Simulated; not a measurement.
MoSe$_{2}$ (P6_3/mmc): measured values beside static-lattice DFT from the program (plane waves, PAW), each functional on its own relaxed cell.

Basis and source of the measured values:
- a, c: room temperature; 300 K; as given in arXiv:1605.07067
- gap: bulk 2H; room temperature; as given in Carlos M. O. Bastos, Rafael Besse, Juarez L. F. Da Silva et al., Physical Review Materials (2019), arXiv:1903.08112

| quantity | measured | PBE |
|---|---|---|
| a (Å) | 3.289 | ? |
| c (Å) | 12.927 | ? |
| gap (eV) | 1.09 | ? |

What belongs in the gaps?


- a (Å), PBE: 3.320
- c (Å), PBE: 15.131
- gap (eV), PBE: 1.41

c comes out far too long because PBE without a dispersion correction hardly binds the layers. The gap belongs to these widely spaced layers and is larger than PBE gives at the measured c.

Where the basis is not the static lattice, differences also hold thermal and zero-point effects, which the calculations leave out.

Relaxed far from the usual cell of the phase: MoSe2, P6_3/mmc (Mo on 2c, Se on 4f). Weakly bound layers, chains or molecules computed without a dispersion correction, so cells and soft constants are ill determined: MoSe2, P6_3/mmc (Mo on 2c, Se on 4f). The cell was relaxed under the symmetry of its start. Rows with no word on spin ran without spin polarisation. Spin–orbit coupling is left out wherever it is not named.

Potentials: the earlier of the program's two PAW sets.

The program is a plane-wave DFT code.
